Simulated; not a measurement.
**Trigonal (grey) selenium under r²SCAN: convergence with the Gaussian smearing**

How small must the Gaussian smearing width be for energy and pressure to settle? The geometry was relaxed under r²SCAN beforehand and stays fixed; 7 values are run, from 0.01 to 1.0 eV. Wanted are the values from which on the energy stays within 10 and 1 meV/atom, and the pressure within 0.5 GPa, of the narrowest run. Other settings stay, but some runs also write fields, which adds up to half to their time. Spin polarisation is left out.

Program: an electronic-structure code. Level of theory: DFT r²SCAN, plane waves with PAW, scalar-relativistic. These are calculated values, not measurements.

**Experimental background.**

The values for trigonal Se (helical chains, P3₁21) come mostly from thin films. An ultrathin film grown on Te has a gap of 1.68 eV by tunnelling spectroscopy at 78 K [1]. Optical gaps are higher: 1.8 eV from the absorption edge of Se electrodeposited on porous TiO₂ and annealed at 200 °C [2], and 1.95 ± 0.04 eV, an effective gap from a Tauc plot, for an evaporated film annealed at the same temperature [3]. The latter agrees closely with the inflection of the quantum-efficiency curve [3]. The way the edge is read may account for part of the optical spread, and screening by Te may lower the tunnelling gap. Electron–hole attraction alone would place the optical gap below the quasiparticle gap, the opposite of the order seen between these different samples.

In the film on Te, STM gives a nominal layer height of 0.41 nm and a repeat along the chains of 0.55 nm [1]; the latter is unusual, as the bulk repeat is about 0.50 nm. Raman work on photocrystallised amorphous Se, quoted from earlier literature, places the E mode at 233 cm⁻¹ and the A₁ mode at 237 cm⁻¹ [5]. The annealed evaporated film shows overlapping peaks at 235 and 237 cm⁻¹ [3]. A peak at 238.2 cm⁻¹, produced by intense laser illumination of a Cu₂ZnSnSe₄ device, is most likely A₁ [5], while one at 241 cm⁻¹ on oxidised GaSe is associated with crystalline Se [4]. The Se 3d level of elemental Se lies at 55.4 eV for excess Se in an Sb₂Se₃ film [6] and at 56 eV for a commercial powder [7]; differences in energy referencing may contribute.

Sources

[1] "Selenium / Tellurium Two-Dimensional Structures: from Isovalent Se Dopants in Te to Atomically Thin Se Films" (2023, arXiv:2307.02723)
[2] "3-D solar cells by electrochemical-deposited Se layer as extremely-thin absorber and hole conducting layer on nanocrystalline TiO2 electrode" (2013, doi:10.1186/1556-276X-8-8)
[3] "Ultrathin high band gap solar cells with improved efficiencies from the world’s oldest photovoltaic material" (2017, doi:10.1038/s41467-017-00582-9)
[4] "Oxidation dynamics of ultrathin GaSe probed through Raman spectroscopy" (2016, arXiv:1612.06907)
[5] "Microscopic structure differences in CZTSe quaternary alloys prepared by different techniques revealed by spatially-resolved laser-induced-modification Raman spectroscopy" (2017, arXiv:1706.08000)
[6] "Solution-processed Sb2Se3 photocathodes under Se-rich conditions and their photoelectrochemical properties" (2024, doi:10.1039/d3ra07023a)
[7] "Lithium-Rich Rock Salt Type Sulfides-Selenides (Li2TiSexS3−x): High Energy Cathode Materials for Lithium-Ion Batteries" (2022, doi:10.3390/ma15093037)

This is context; the session makes no direct comparison.

**1. Starting point**

It takes space group P3_121 (No. 152, trigonal). The conventional cell has a = 4.493 Å, b = 4.493 Å, c = 4.992 Å, α = 90.00°, β = 90.00°, γ = 120.00°. Se (site symmetry 2) has 2 Se at 2.38 Å as nearest neighbours.

Structure file:

```
Se
1.0
     4.49306    0.00000    0.00000
    -2.24653    3.89110    0.00000
     0.00000    0.00000    4.99239
Se
3
Direct
  0.21783 0.00000 0.33333
  0.00000 0.21783 0.66667
  0.78217 0.78217 0.00000
```

**2. Run at 0.01 eV**

The run at 0.01 eV.

input.yaml reads:

```yaml
crystal:
  lattice:
    - [4.4930560488, 0.0, 0.0]
    - [-2.2465280244, 3.8911006789, 0.0]
    - [0.0, 0.0, 4.9923929492]
  atoms:
    - { symbol: Se, position: [0.2178291882, 0.0, 0.3333333333] }
    - { symbol: Se, position: [1.0, 0.2178291882, 0.6666666667] }
    - { symbol: Se, position: [0.7821708118, 0.7821708118, 0.0] }
hamiltonian:
  xc: r2scan
  pseudopotentials:
    kind: paw
    paw:
      Se: "pseudopotentials/Se.paw"
basis:
  ecutwfc: 500
  fft_grid_basis: typed
kpoints:
  mp_grid: { grid: [8, 8, 7], shift: [0, 0, 0] }
magnetization:
  spin_polarized: false
scf:
  occupations: { method: gaussian, width: 0.01 }
  lower_state_search: "off"
output:
  stress: true
  write_density: true
  write_potential: true
  elf: true
  volumetric_format: npy
```

Launch:

```bash
$ dft run input.yaml --threads 2 --pin off --max-ram 5120MiB --backend cpu --events-out ev --progress --plain --runs-dir out
```

Log, shortened:

```text
Warning: RAYON_NUM_THREADS=2 ignored (pool sized by the plan → 2); use --threads N
[...]
Pseudopotentials: kind: paw
Pseudopotential: Se, paw, valence charge 16, recommended cutoff 500 eV (meta_gga), <dir>
Functional definition: r2SCAN
[...]
Crystal: 3 atoms, lattice volume = 87.282 Å³
Basis set: ecut = 500 eV, 2209 PW (Γ), exchange–correlation on 144×144×160 points (64 copies of the dense FFT grid, shifted against one another)
Bands: 29, of which v1, the nominal top of the filled ones, is band 24 counted from 1 (23 counted from 0)
Symmetry: 6 space group operations
Space group: P3121 (ITA 152), of the structure as read, at distance tolerance 4.4e-5 Å
k-points: 55 of 448 (time reversal used)
[...]
SCF iter   1: F=-16434.376570 eV  HF=-16434.371133 eV  |F-HF|=5.44e-3  |Δ(HF+E_count)|=         —  Δρ=2.84e-3  dr2=4.69e-3  dr2_τ=9.26e-3  ethr=1.77e-3  ⟨swp⟩=6.4  Hψ=7220  notcnv=0
[...]
SCF iter   6: F=-16434.379922 eV  HF=-16434.379922 eV  |F-HF|=7.51e-9  |Δ(HF+E_count)|=   2.11e-7  Δρ=2.81e-6  dr2=6.36e-9  dr2_τ=1.85e-10  ethr=2.08e-10  ⟨swp⟩=12.2  Hψ=10517  notcnv=0
[...]
SCF converged after 6 iterations
Free energy (F): -16434.379922 eV
[...]
E sigma→0 (E₀):  -16434.379922 eV
Fermi energy:    6.486315 eV
[...]
--- Stress (GPa, compression-positive) ---
        0.030170       0.000000      -0.000000
        0.000000       0.030170      -0.000000
       -0.000000      -0.000000       0.036978
  P = ⅓ Tr σ = 0.0324 GPa (0.324 kbar)
--- Band table (eV; the first three rows and the last of 55) ---
[...]
```

Wall time 12 s (2 threads of Intel Xeon 6975P-C (Granite Rapids), shared host); peak memory 0.66 GiB.

**3. Run at 0.03 eV**

The run at 0.03 eV.

Edit input.yaml of step 2 so:

```diff
@@ -23,3 +23,3 @@
 scf:
-  occupations: { method: gaussian, width: 0.01 }
+  occupations: { method: gaussian, width: 0.03 }
   lower_state_search: "off"
```

Launch:

```bash
$ dft run input.yaml --threads 2 --pin off --max-ram 5120MiB --backend cpu --events-out ev --progress --plain --runs-dir out
```

Log, shortened:

```text
Warning: RAYON_NUM_THREADS=2 ignored (pool sized by the plan → 2); use --threads N
[...]
[... 3 set-up lines as earlier in the session ...]
[...]
Crystal: 3 atoms, lattice volume = 87.282 Å³
Basis set: ecut = 500 eV, 2209 PW (Γ), exchange–correlation on 144×144×160 points (64 copies of the dense FFT grid, shifted against one another)
Bands: 29, of which v1, the nominal top of the filled ones, is band 24 counted from 1 (23 counted from 0)
[... 2 set-up lines as earlier in the session ...]
k-points: 55 of 448 (time reversal used)
[...]
SCF iter   1: F=-16434.376572 eV  HF=-16434.371133 eV  |F-HF|=5.44e-3  |Δ(HF+E_count)|=         —  Δρ=2.84e-3  dr2=4.69e-3  dr2_τ=9.26e-3  ethr=1.77e-3  ⟨swp⟩=6.3  Hψ=7099  notcnv=0
[...]
SCF iter   6: F=-16434.379922 eV  HF=-16434.379922 eV  |F-HF|=7.52e-9  |Δ(HF+E_count)|=   2.11e-7  Δρ=2.81e-6  dr2=6.36e-9  dr2_τ=1.85e-10  ethr=2.08e-10  ⟨swp⟩=12.3  Hψ=10560  notcnv=0
[...]
SCF converged after 6 iterations
Free energy (F): -16434.379922 eV
[...]
E sigma→0 (E₀):  -16434.379922 eV
Fermi energy:    6.486315 eV
[...]
--- Stress (GPa, compression-positive) ---
        0.030170       0.000000      -0.000000
        0.000000       0.030170      -0.000000
       -0.000000      -0.000000       0.036978
  P = ⅓ Tr σ = 0.0324 GPa (0.324 kbar)
--- Band table (eV; the first three rows and the last of 55) ---
[...]
```

Run time: 13 s. Hardware: 2 threads of Intel Xeon 6975P-C (Granite Rapids), shared host; peak memory 0.65 GiB.

**4. Run at 0.1 eV**

The run at 0.1 eV.

Edit input.yaml of step 3 so:

```diff
@@ -23,3 +23,3 @@
 scf:
-  occupations: { method: gaussian, width: 0.03 }
+  occupations: { method: gaussian, width: 0.1 }
   lower_state_search: "off"
```

Launch:

```bash
$ dft run input.yaml --threads 2 --pin off --max-ram 5120MiB --backend cpu --events-out ev --progress --plain --runs-dir out
```

Log, shortened:

```text
Warning: RAYON_NUM_THREADS=2 ignored (pool sized by the plan → 2); use --threads N
[...]
[... 3 set-up lines as earlier in the session ...]
[...]
Crystal: 3 atoms, lattice volume = 87.282 Å³
Basis set: ecut = 500 eV, 2209 PW (Γ), exchange–correlation on 144×144×160 points (64 copies of the dense FFT grid, shifted against one another)
Bands: 29, of which v1, the nominal top of the filled ones, is band 24 counted from 1 (23 counted from 0)
[... 2 set-up lines as earlier in the session ...]
k-points: 55 of 448 (time reversal used)
[...]
SCF iter   1: F=-16434.376574 eV  HF=-16434.371134 eV  |F-HF|=5.44e-3  |Δ(HF+E_count)|=         —  Δρ=2.84e-3  dr2=4.69e-3  dr2_τ=9.26e-3  ethr=1.77e-3  ⟨swp⟩=5.6  Hψ=6782  notcnv=0
[...]
SCF iter   6: F=-16434.379922 eV  HF=-16434.379922 eV  |F-HF|=7.52e-9  |Δ(HF+E_count)|=   2.11e-7  Δρ=2.81e-6  dr2=6.36e-9  dr2_τ=1.84e-10  ethr=2.08e-10  ⟨swp⟩=12.3  Hψ=10776  notcnv=0
[...]
SCF converged after 6 iterations
Free energy (F): -16434.379922 eV
[...]
E sigma→0 (E₀):  -16434.379922 eV
Fermi energy:    6.486310 eV
[...]
--- Stress (GPa, compression-positive) ---
        0.030171       0.000000      -0.000000
        0.000000       0.030171      -0.000000
       -0.000000      -0.000000       0.036978
  P = ⅓ Tr σ = 0.0324 GPa (0.324 kbar)
--- Band table (eV; the first three rows and the last of 55) ---
[...]
```

Wall time 11 s (2 threads of Intel Xeon 6975P-C (Granite Rapids), shared host); peak memory 0.59 GiB.

**5. Run at 0.2 eV**

The run at 0.2 eV.

Edit input.yaml of step 4 so:

```diff
@@ -23,3 +23,3 @@
 scf:
-  occupations: { method: gaussian, width: 0.1 }
+  occupations: { method: gaussian, width: 0.2 }
   lower_state_search: "off"
@@ -27,5 +27 @@
   stress: true
-  write_density: true
-  write_potential: true
-  elf: true
-  volumetric_format: npy
```

Launch:

```bash
$ dft run input.yaml --threads 2 --pin off --max-ram 5120MiB --backend cpu --events-out ev --progress --plain --runs-dir out
```

Log, shortened:

```text
Warning: RAYON_NUM_THREADS=2 ignored (pool sized by the plan → 2); use --threads N
[...]
[... 3 set-up lines as earlier in the session ...]
[...]
Crystal: 3 atoms, lattice volume = 87.282 Å³
Basis set: ecut = 500 eV, 2209 PW (Γ), exchange–correlation on 144×144×160 points (64 copies of the dense FFT grid, shifted against one another)
Bands: 28, of which v1, the nominal top of the filled ones, is band 24 counted from 1 (23 counted from 0)
[... 2 set-up lines as earlier in the session ...]
k-points: 55 of 448 (time reversal used)
[...]
SCF iter   1: F=-16434.376615 eV  HF=-16434.371140 eV  |F-HF|=5.47e-3  |Δ(HF+E_count)|=         —  Δρ=2.84e-3  dr2=4.65e-3  dr2_τ=9.26e-3  ethr=1.77e-3  ⟨swp⟩=5.2  Hψ=6352  notcnv=0
[...]
SCF iter   6: F=-16434.379922 eV  HF=-16434.379922 eV  |F-HF|=1.04e-8  |Δ(HF+E_count)|=   2.27e-7  Δρ=3.14e-6  dr2=8.50e-9  dr2_τ=2.55e-10  ethr=2.08e-10  ⟨swp⟩=4.0  Hψ=5160  notcnv=0
[...]
SCF converged after 6 iterations
Free energy (F): -16434.379922 eV
[...]
E sigma→0 (E₀):  -16434.379922 eV
Fermi energy:    6.487147 eV
[...]
--- Stress (GPa, compression-positive) ---
        0.030166       0.000000      -0.000000
        0.000000       0.030166      -0.000000
       -0.000000      -0.000000       0.036960
  P = ⅓ Tr σ = 0.0324 GPa (0.324 kbar)
```

It took 8.8 s on 2 threads of Intel Xeon 6975P-C (Granite Rapids), shared host; peak memory 0.6 GiB.

**6. Run at 0.3 eV**

The run at 0.3 eV.

Edit input.yaml of step 5 so:

```diff
@@ -23,3 +23,3 @@
 scf:
-  occupations: { method: gaussian, width: 0.2 }
+  occupations: { method: gaussian, width: 0.3 }
   lower_state_search: "off"
```

Launch:

```bash
$ dft run input.yaml --threads 2 --pin off --max-ram 5120MiB --backend cpu --events-out ev --progress --plain --runs-dir out
```

Log, shortened:

```text
Warning: RAYON_NUM_THREADS=2 ignored (pool sized by the plan → 2); use --threads N
[...]
[... 3 set-up lines as earlier in the session ...]
[...]
Crystal: 3 atoms, lattice volume = 87.282 Å³
Basis set: ecut = 500 eV, 2209 PW (Γ), exchange–correlation on 144×144×160 points (64 copies of the dense FFT grid, shifted against one another)
Bands: 28, of which v1, the nominal top of the filled ones, is band 24 counted from 1 (23 counted from 0)
[... 2 set-up lines as earlier in the session ...]
k-points: 55 of 448 (time reversal used)
[...]
SCF iter   1: F=-16434.376615 eV  HF=-16434.371141 eV  |F-HF|=5.47e-3  |Δ(HF+E_count)|=         —  Δρ=2.84e-3  dr2=4.65e-3  dr2_τ=9.26e-3  ethr=1.77e-3  ⟨swp⟩=5.1  Hψ=6290  notcnv=0
[...]
SCF iter   6: F=-16434.379922 eV  HF=-16434.379922 eV  |F-HF|=1.04e-8  |Δ(HF+E_count)|=   2.27e-7  Δρ=3.14e-6  dr2=8.49e-9  dr2_τ=2.55e-10  ethr=2.08e-10  ⟨swp⟩=4.0  Hψ=5159  notcnv=0
[...]
SCF converged after 6 iterations
Free energy (F): -16434.379922 eV
[...]
E sigma→0 (E₀):  -16434.379917 eV
Entropy (-TS):   -0.000010 eV (-0.003 meV/atom)
Fermi energy:    6.489398 eV
[...]
--- Stress (GPa, compression-positive) ---
        0.030149       0.000000      -0.000000
        0.000000       0.030149      -0.000000
       -0.000000      -0.000000       0.037037
  P = ⅓ Tr σ = 0.0324 GPa (0.324 kbar)
```

It took 9.7 s on 2 threads of Intel Xeon 6975P-C (Granite Rapids), shared host; peak memory 0.58 GiB.

**7. Run at 0.6 eV**

The run at 0.6 eV.

Edit input.yaml of step 6 so:

```diff
@@ -23,3 +23,3 @@
 scf:
-  occupations: { method: gaussian, width: 0.3 }
+  occupations: { method: gaussian, width: 0.6 }
   lower_state_search: "off"
@@ -27 +27,5 @@
   stress: true
+  write_density: true
+  write_potential: true
+  elf: true
+  volumetric_format: npy
```

Launch:

```bash
$ dft run input.yaml --threads 2 --pin off --max-ram 5120MiB --backend cpu --events-out ev --progress --plain --runs-dir out
```

Log, shortened:

```text
Warning: RAYON_NUM_THREADS=2 ignored (pool sized by the plan → 2); use --threads N
band count auto-derived: 30 (N_el = 48.0; filled up to band 24; 29 by the electrons, moments and atoms)
[...]
[... 3 set-up lines as earlier in the session ...]
[...]
Crystal: 3 atoms, lattice volume = 87.282 Å³
Basis set: ecut = 500 eV, 2209 PW (Γ), exchange–correlation on 144×144×160 points (64 copies of the dense FFT grid, shifted against one another)
Bands: 30, of which v1, the nominal top of the filled ones, is band 24 counted from 1 (23 counted from 0)
[... 2 set-up lines as earlier in the session ...]
k-points: 55 of 448 (time reversal used)
[...]
SCF iter   1: F=-16434.378589 eV  HF=-16434.373121 eV  |F-HF|=5.47e-3  |Δ(HF+E_count)|=         —  Δρ=2.78e-3  dr2=4.44e-3  dr2_τ=9.22e-3  ethr=1.77e-3  ⟨swp⟩=5.0  Hψ=6707  notcnv=0
[...]
SCF iter   6: F=-16434.381932 eV  HF=-16434.381932 eV  |F-HF|=3.26e-9  |Δ(HF+E_count)|=   1.98e-7  Δρ=2.68e-6  dr2=5.44e-9  dr2_τ=1.43e-10  ethr=2.08e-10  ⟨swp⟩=8.7  Hψ=10485  notcnv=0
[...]
SCF converged after 6 iterations
Free energy (F): -16434.381932 eV
[...]
E sigma→0 (E₀):  -16434.374166 eV
Entropy (-TS):   -0.015532 eV (-5.177 meV/atom)
Fermi energy:    6.459616 eV
[...]
--- Stress (GPa, compression-positive) ---
        0.020520       0.000000      -0.000000
        0.000000       0.020520      -0.000000
       -0.000000      -0.000000       0.110613
  P = ⅓ Tr σ = 0.0506 GPa (0.506 kbar)
--- Band table (eV; the first three rows and the last of 55) ---
[...]
```

It took 12 s on 2 threads of Intel Xeon 6975P-C (Granite Rapids), shared host; peak memory 0.61 GiB.

**8. Run at 1.0 eV**

The run at 1.0 eV.

Edit input.yaml of step 7 so:

```diff
@@ -23,3 +23,3 @@
 scf:
-  occupations: { method: gaussian, width: 0.6 }
+  occupations: { method: gaussian, width: 1.0 }
   lower_state_search: "off"
@@ -27,5 +27 @@
   stress: true
-  write_density: true
-  write_potential: true
-  elf: true
-  volumetric_format: npy
```

Launch:

```bash
$ dft run input.yaml --threads 2 --pin off --max-ram 5120MiB --backend cpu --events-out ev --progress --plain --runs-dir out
```

Log, shortened:

```text
Warning: RAYON_NUM_THREADS=2 ignored (pool sized by the plan → 2); use --threads N
band count auto-derived: 31 (N_el = 48.0; filled up to band 24; 28 by the electrons, moments and atoms)
[...]
[... 3 set-up lines as earlier in the session ...]
[...]
Crystal: 3 atoms, lattice volume = 87.282 Å³
Basis set: ecut = 500 eV, 2209 PW (Γ), exchange–correlation on 144×144×160 points (64 copies of the dense FFT grid, shifted against one another)
Bands: 31, of which v1, the nominal top of the filled ones, is band 24 counted from 1 (23 counted from 0)
[... 2 set-up lines as earlier in the session ...]
k-points: 55 of 448 (time reversal used)
[...]
SCF iter   1: F=-16434.425590 eV  HF=-16434.419804 eV  |F-HF|=5.79e-3  |Δ(HF+E_count)|=         —  Δρ=2.16e-3  dr2=2.36e-3  dr2_τ=8.84e-3  ethr=1.77e-3  ⟨swp⟩=5.0  Hψ=6871  notcnv=0
[...]
SCF iter   6: F=-16434.428621 eV  HF=-16434.428621 eV  |F-HF|=6.55e-10  |Δ(HF+E_count)|=   1.04e-7  Δρ=2.15e-6  dr2=3.53e-9  dr2_τ=1.12e-10  ethr=2.08e-10  ⟨swp⟩=4.0  Hψ=5139  notcnv=0
[...]
SCF converged after 6 iterations
Free energy (F): -16434.428621 eV
[...]
E sigma→0 (E₀):  -16434.305402 eV
Entropy (-TS):   -0.246439 eV (-82.146 meV/atom)
Fermi energy:    6.421739 eV
[...]
--- Stress (GPa, compression-positive) ---
        0.088658       0.000000      -0.000000
        0.000000       0.088658      -0.000000
       -0.000000      -0.000000       0.853516
  P = ⅓ Tr σ = 0.3436 GPa (3.436 kbar)
```

It took 11 s on 2 threads of Intel Xeon 6975P-C (Granite Rapids), shared host; peak memory 0.6 GiB.

**9. All values side by side**

Energies count from the run at 0.01 eV.

```
smearing (eV)  F (meV/atom)  E(σ → 0) (meV/atom)  P (GPa)  SCF cycles  CPU time
         0.01          0.00                 0.00     0.03           6      22 s
         0.03          0.00                 0.00     0.03           6      25 s
          0.1          0.00                 0.00     0.03           6      22 s
          0.2          0.00                 0.00     0.03           6      17 s
          0.3          0.00                 0.00     0.03           6      18 s
          0.6         -0.67                 1.92     0.05           6      22 s
          1.0        -16.23                24.84     0.34           6      20 s
```

**10. Results**

```
                                  quantity         value
energy stays within 10 meV/atom of 0.01 eV  up to 0.6 eV
            energy stays within 1 meV/atom  up to 0.3 eV
             pressure stays within 0.5 GPa  up to 1.0 eV
                       pressure at 0.01 eV      0.03 GPa
```

The far end, 1.0 eV, lies +24.8 meV/atom and +0.3 GPa from the yardstick. The free energy F moves by -16.2 meV/atom over the range, and the estimate for σ → 0 by +24.8. While the width stays far under the gap, it changes nothing. The cell taken over is 7 % larger than the measured one (27.26 Å³/atom, COD).
